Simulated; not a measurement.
In plane-wave PAW PBEsol, Tl in the hcp (Mg type) structure (P6_3/mmc) relaxes to a = 3.461 Å, c = 5.512 Å. Tl has 12 nearest neighbours from 3.40 Å (anticuboctahedral).

Electronic character: metallic (no gap).

Measured, for comparison: V (Å³/atom) 27.99 [static lattice; 0 K; as given in K. Lejaeghere, V. Van Speybroeck, G. Van Oost et al., Critical reviews in solid state and materials sciences (2013), arXiv:1204.2733] against 28.59. The calculation is for a static lattice.

Symmetry was held in the PBEsol relaxation. Axis ratios of metals converge slowly with the k-mesh, so a and c are less sure than the volume. Scalar-relativistic: spin–orbit coupling is off unless named, which matters more the heavier the elements.

Potentials: the earlier of the program's two PAW sets. The files were generated under PBE; for other functionals the program regenerates the frozen cores, and for LDA and PBEsol the local potential too.
